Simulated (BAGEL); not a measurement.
# ClF (chlorine monofluoride): B3LYP/cc-pVTZ (density fitting with cc-pvqz-jkfit)

Aim: the energy change on altering one bond length of ClF (chlorine monofluoride) at B3LYP/cc-pVTZ (density fitting with cc-pvqz-jkfit), from 2 runs. 

The results are computed with BAGEL 1.2.2.

7 further runs of the same task are left out: 2 that didn't finish, 5 set aside as unsound or not needed.

**The experiment to reproduce.**

NIST CCCBDB quotes, for the gas: dipole moment 0.88 D.

The runs below are set against these values where they give the same quantity.

**1. The molecule**

ClF: 2 atoms, total charge 0, spin state singlet. SMILES: `FCl`. The coordinates come from a PBE0-D4/def2-TZVP relaxation.

Bond lengths: F1–Cl2 1.620 Å.

**2. The energy at B3LYP/cc-pVTZ (density fitting with cc-pvqz-jkfit)**

input.json

```json
{ "bagel" : [

{
  "title" : "molecule",
  "basis" : "cc-pvtz.json",
  "df_basis" : "cc-pvqz-jkfit",
  "angstrom" : "true",
  "geometry" : [
    { "atom" : "F", "xyz" : [    0.000000,    0.000000,    0.031290 ] },
    { "atom" : "Cl", "xyz" : [    0.000000,    0.000000,    1.650960 ] }
  ]
},
{
  "title" : "ks",
  "xc_func" : "b3lyp"
},
{
  "title" : "print",
  "file" : "orbitals.molden",
  "orbitals" : "true"
}

]}
```

The basis set cc-pVTZ is read from a file made from the Basis Set Exchange's data (not shown).

On the command line:

```
BAGEL_NUM_THREADS=1 BAGEL input.json > input.out
```

Log:

```text
* using 1 threads per process

  ===============================================================
  ===============================================================

  *** Geometry ***

  { "atom" : "F", "xyz" : [      0.000000,      0.000000,      0.059130 ] },
  { "atom" : "Cl", "xyz" : [      0.000000,      0.000000,      3.119862 ] },

  Number of auxiliary basis functions:      254

  Since a DF basis is specified, we compute 2- and 3-index integrals:
    o Being stored without compression. Storage requirement is 0.008 GB

  Number of basis functions:       64
  Number of electrons      :       26

    * METHOD: MOLECULE                             0.04

  *** Kohn-Sham DFT ***

    * Removing 1636 points whose weight is below 1.00e-10
    * Grid points: 28176

  === Nuclear Repulsion ===
    49.9880304213

       - DIIS with orbital gradients will be used.

  === KS iteration (b3lyp / cc-pvtz.json) ===
      0       -535.15585817          0.16152608           0.04
      1       -549.60032342          0.19170254           0.04
      2       -554.63262196          0.13015637           0.04
      3       -558.27074690          0.09860849           0.04
      4       -560.01084071          0.01252617           0.04
      5       -560.01443816          0.00896449           0.04
      6       -560.03054436          0.00164287           0.04
      7       -560.03104330          0.00038662           0.04
      8       -560.03107141          0.00004938           0.04
      9       -560.03107227          0.00000269           0.04
     10       -560.03107228          0.00000039           0.04
     11       -560.03107228          0.00000006           0.04
     12       -560.03107228          0.00000005           0.04
     13       -560.03107228          0.00000001           0.04
     14       -560.03107228          0.00000000           0.04
    * SCF iteration converged.

    * Permanent dipole moment:
           (   -0.000000,    -0.000000,    -0.357394) a.u.

    * METHOD: KS                                   0.67

    * METHOD: PRINT                                0.01

  ===============================================================
```

Run time: 0.84 s. Hardware: 1 thread of Arm Neoverse V2, shared host.

**3. The distorted shape at the same level**

input.json

```json
{ "bagel": [

{
  "title": "molecule",
  "basis": "cc-pvtz.json",
  "df_basis": "cc-pvqz-jkfit",
  "angstrom": "true",
  "geometry": [
    { "atom": "F", "xyz": [    0.000000,    0.000000,   -0.454640 ] },
    { "atom": "Cl", "xyz": [    0.000000,    0.000000,    1.650960 ] }
  ]
},
{ "title": "ks", "xc_func": "b3lyp" },
{ "title": "print", "file": "orbitals.molden", "orbitals": "true" }

]}
```

The basis set cc-pVTZ is read from a file made from the Basis Set Exchange's data (not shown).

On the command line:

```
BAGEL_NUM_THREADS=1 BAGEL input.json > input.out
```

Log:

```text
* using 1 threads per process

  ===============================================================
  ===============================================================

  *** Geometry ***

  { "atom" : "F", "xyz" : [      0.000000,      0.000000,     -0.859145 ] },
  { "atom" : "Cl", "xyz" : [      0.000000,      0.000000,      3.119862 ] },

  Number of auxiliary basis functions:      254

  Since a DF basis is specified, we compute 2- and 3-index integrals:
    o Being stored without compression. Storage requirement is 0.008 GB

  Number of basis functions:       64
  Number of electrons      :       26

    * METHOD: MOLECULE                             0.04

  *** Kohn-Sham DFT ***

    * Removing 1285 points whose weight is below 1.00e-10
    * Grid points: 28527

  === Nuclear Repulsion ===
    38.4518014972

       - DIIS with orbital gradients will be used.

  === KS iteration (b3lyp / cc-pvtz.json) ===
      0       -535.34476366          0.13667849           0.04
      1       -551.12309917          0.16520000           0.04
      2       -556.15892790          0.09438582           0.04
      3       -558.47550795          0.07049494           0.04
      4       -559.81902887          0.02381329           0.04
      5       -559.96687761          0.00795884           0.04
      6       -559.97649409          0.00395616           0.04
      7       -559.97786100          0.00291834           0.04
      8       -559.97957745          0.00044032           0.04
      9       -559.97963548          0.00021319           0.05
     10       -559.97964508          0.00001264           0.05
     11       -559.97964511          0.00000200           0.05
     12       -559.97964511          0.00000048           0.04
     13       -559.97964511          0.00000012           0.05
     14       -559.97964511          0.00000001           0.04
    * SCF iteration converged.

    * Permanent dipole moment:
           (    0.000000,     0.000000,    -0.699429) a.u.

    * METHOD: KS                                   0.71

    * METHOD: PRINT                                0.01

  ===============================================================
```

Wall time 0.9 s (1 thread of Arm Neoverse V2, shared host).

**4. Summary of results**

Level: B3LYP/cc-pVTZ (density fitting with cc-pvqz-jkfit).

```
                                                          quantity          value
                                         first shape: total energy  -560.03107 Eh
                                        first shape: dipole moment         0.91 D
                                          first shape: HOMO energy       -9.07 eV
                                          first shape: LUMO energy       -3.15 eV
                                        first shape: HOMO–LUMO gap        5.92 eV
                                     distorted shape: total energy  -559.97965 Eh
                                    distorted shape: dipole moment         1.78 D
                                      distorted shape: HOMO energy      -10.13 eV
                                      distorted shape: LUMO energy       -6.98 eV
                                    distorted shape: HOMO–LUMO gap        3.16 eV
energy change with the F1–Cl2 bond stretched from 1.620 to 2.106 Å       1.399 eV
```

**Reading.** With the F1–Cl2 bond stretched from 1.620 to 2.106 Å the energy rises by 1.40 eV (32 kcal/mol). The first shape isn't relaxed at this level, so the change isn't measured from a minimum. Experiment gives 0.88 D for the dipole moment (NIST CCCBDB), so the computed value is 0.03 D (3 %) too high.
